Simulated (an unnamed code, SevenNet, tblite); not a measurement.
## How well does each level of theory give the lattice parameter c of 2H MoSe2?

Reference value: 12.927 Å (measured, 300 K, no zero-point or thermal correction; as tabulated in arXiv:1605.07067).

```csv
level (code),value (Å),difference (%)
IPEA1-xTB (tblite),12.071,-6.62
SevenNet-l3i5,14.711,+13.8
LDA (unnamed code),12.742,-1.43
PBE (unnamed code),15.036,+16.3
PBEsol (unnamed code),13.121,+1.50
revPBE (unnamed code),18.953,+47
RPBE (unnamed code),17.475,+35
PBE-D4 (unnamed code),12.803,-0.96
PBEsol-D3(BJ) (unnamed code),12.347,-4.49
HSE06 (unnamed code),14.597,+12.9
PBE0 (unnamed code),14.605,+13.0
PBE0-D4 (unnamed code),12.760,-1.29
```

Leaving aside IPEA1-xTB (doubt noted below), SevenNet-l3i5 (doubt noted below): The reference is not for a static lattice or low temperature, so close values are not ranked against it. Off by more than 1.75 %, or 2.45 % on the side where a correction would as a rule narrow the miss (bounds picked here): revPBE (+47 %), RPBE (+35 %), PBE (+16.3 %), PBE0 (+13.0 %), HSE06 (+12.9 %), PBEsol-D3(BJ) (-4.49 %).

The measured value isn't corrected to a static lattice, so vibrations enter the comparison. The crystal itself was run without spin with LDA, PBE, PBEsol, revPBE, RPBE, PBE-D4, PBEsol-D3(BJ), HSE06, PBE0; a magnetic state was not tried in these runs. IPEA1-xTB: this parameter set was refitted to ionisation energies, not structures. IPEA1-xTB: the run uses a supercell at the zone centre in place of a k mesh. SevenNet-l3i5: it was trained on PBE and PBE+U data, which have no dispersion term, and its long c is close to PBE's. LDA: LDA has no dispersion term either, though it tends to give short spacings of layers, chains or molecules. PBE, revPBE, RPBE, HSE06, PBE0: for a layered or molecular solid the relaxed cell lies over 5 % above the published volume, where the minimum can be shallow. PBE, PBEsol, revPBE, RPBE, HSE06, PBE0: the cell comes from a level without a dispersion term, which matters for the spacing of layers, chains or molecules. Cutoffs and k meshes differ between the levels. The unnamed code's density-functional and Hartree–Fock values are scalar-relativistic unless marked +SOC, with PAW data made under PBE.

Machine-learned potentials (SevenNet-l3i5) are trained on DFT data: a solid inside that data is no test of them.

Differences are worked out from the printed values.

The unnamed code is a quantum-chemistry and plane-wave program.
